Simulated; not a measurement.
With PBE (plane waves, PAW), SnSe2 in the CdI2 type structure (P-3m1) relaxes to a = 3.872 Å, c = 7.013 Å. Sn has 6 nearest neighbours from 2.75 Å (octahedral); Se has 3 nearest neighbours from 2.75 Å (trigonal pyramidal). Against the elements it lies at -0.34 eV/atom, with no fitted shifts.

The Kohn–Sham gap is 0.69 eV (indirect). Electrons at the band edge weigh 0.21, 0.61, 13 mₑ (principal values). The hole mass is 0.19, 1.5, 6.6 mₑ (principal values).

Measured, for comparison: gap (eV) 0.98 [indirect; temperature not stated; as given in Joseph M. Gonzalez, Ivan I. Oleynik, Physical review. B. (2016), arXiv:1609.04381] against 0.69 (no spin–orbit coupling); c (Å) 6.140 [temperature not stated; as given in Joseph M. Gonzalez, Ivan I. Oleynik, Physical review. B. (2016), arXiv:1609.04381] against 7.013; ΔH_f (eV/atom) -0.43 [room temperature; 298 K; as given in Yubo Zhang, Daniil A. Kitchaev, Julia Yang et al., npj Computational Materials (2018), doi:10.1038/s41524-018-0065-z] against -0.34. The calculation is for a static lattice.

The PBE relaxation kept the symmetry of its start. The volume lies over 15 % above that of the usual cell of this phase: another minimum, or an error of the functional. A crystal of weakly bound layers computed without a dispersion correction: the cell and the soft elastic constants depend strongly on that. The references are the lowest solids computed at this level, not always the standard phases. Spin–orbit coupling is left out wherever it is not named.

Potentials: the later of the program's two PAW sets.
